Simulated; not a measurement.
Species: P2, charge 0, singlet. P2 (phosphanylidynephosphane, SMILES P#P).
B3LYP-D3(BJ)/def2-TZVP minimum from the program:
```
P
P 1 1.8895
```
Charge 0, spin multiplicity 1.

Total energies in hartree. Open shells are spin-unrestricted; no spin-orbit coupling. Cores are frozen in correlated methods. No relativity. The restricted determinant of P2 (P#P, singlet) is unstable towards broken spin symmetry in at least one set run.

```csv
species,HF/cc-pV(T+d)Z,CCSD(T)/cc-pV(T+d)Z,HF/cc-pV(Q+d)Z,CCSD(T)/cc-pV(Q+d)Z,CCSD(T)/cc-pV(5+d)Z,CCSDT(Q)/cc-pV(5+d)Z
1: P2 (SMILES P#P),-681.49314,-681.81064,-681.49904,-681.83427,-681.84184,-681.84462
2: P (quartet),-340.71631,-340.82157,-340.71872,-340.82830,-340.83035,-340.83119
```

Task: Work out the enthalpy of formation at 298 K (by atomisation, with harmonic B3LYP-D3(BJ) thermal terms and the atoms' measured values of the G2/97 table; no spin-orbit terms) in kJ/mol: take Hartree-Fock from cc-pV(Q+d)Z, extrapolate the CCSD(T) correlation energy as X^-3 (X = 3, 4), and add CCSDT(Q) - CCSD(T) in cc-pV(5+d)Z. The further terms named in the bracket sum to +0.24153 hartree. 1 hartree = 2625.5 kJ/mol.

Result: 
Species 1: correlation (64·(-0.33523) - 27·(-0.31750))/37 = -0.34817; step -0.00278; E1 = -681.49904 + (-0.34817) + (-0.00278) = -681.84999
Species 2: correlation (64·(-0.10958) - 27·(-0.10526))/37 = -0.11273; step -0.00084; E2 = -340.71872 + (-0.11273) + (-0.00084) = -340.83229
+1·E1 -2·E2 +0.24153 = 0.05612 hartree = 147.3 kJ/mol. Measured: 34.3 kcal/mol, 143.5 kJ/mol (G2/97 table in ASE (Curtiss et al.)). The composite differs from it by +3.8 kJ/mol; core, relativistic and spin-orbit terms are not in it.
